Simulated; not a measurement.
How well does each level of theory give the band gap of cubic perovskite BaTiO3 (cubic high-temperature phase)?

Reference value: 3.2 eV (measured, temperature not stated, not corrected to a static lattice; as tabulated in Matsushita et al. (2011), arXiv:1104.2769).

```json
[
 {"level (code)": "LDA+SOC", "value (eV)": "1.71 (indirect)", "cell (Å³/atom)": "12.81", "difference (eV)": "-1.49"},
 {"level (code)": "PBEsol+SOC", "value (eV)": "1.75 (indirect)", "cell (Å³/atom)": "12.81", "difference (eV)": "-1.45"},
 {"level (code)": "rVV10", "value (eV)": "1.76", "cell (Å³/atom)": "13.11", "difference (eV)": "-1.44"},
 {"level (code)": "r²SCAN+SOC", "value (eV)": "2.14 (indirect)", "cell (Å³/atom)": "12.81", "difference (eV)": "-1.06"},
 {"level (code)": "r²SCAN+rVV10", "value (eV)": "2.19", "cell (Å³/atom)": "12.63", "difference (eV)": "-1.01"},
 {"level (code)": "HSE06+SOC", "value (eV)": "3.19 (indirect)", "cell (Å³/atom)": "12.81", "difference (eV)": "-0.01"},
 {"level (code)": "Hartree–Fock", "value (eV)": "11.95", "cell (Å³/atom)": "12.81", "difference (eV)": "+8.75"}
]
```

Closest of the ranked levels: HSE06+SOC (-0.01 eV). Farthest off among them: Hartree–Fock (+8.75 eV). Of the ranked levels only HSE06+SOC lands within 0.5 eV.

Density-functional gaps are differences of (generalised) Kohn–Sham levels of a static lattice; semilocal ones lie below quasiparticle gaps as a rule. Measured gaps hold zero-point and thermal shifts unless a correction is named. Levels without +SOC have no spin–orbit coupling; where heavier elements are present it shifts gaps, mostly down, and can invert bands.  rVV10, r²SCAN+rVV10: the relaxation could not lower the start's symmetry, so the cell can be a saddle point above a distorted one. Values are at the measured cell; rVV10 at the level's own equilibrium cell; r²SCAN+rVV10 at the level's own relaxed cell. Cutoffs and k meshes differ between the levels. The program's density-functional and Hartree–Fock values are scalar-relativistic unless marked +SOC, with PAW data made under PBE.

Differences are worked out from the printed values.

The program is an electronic-structure code.
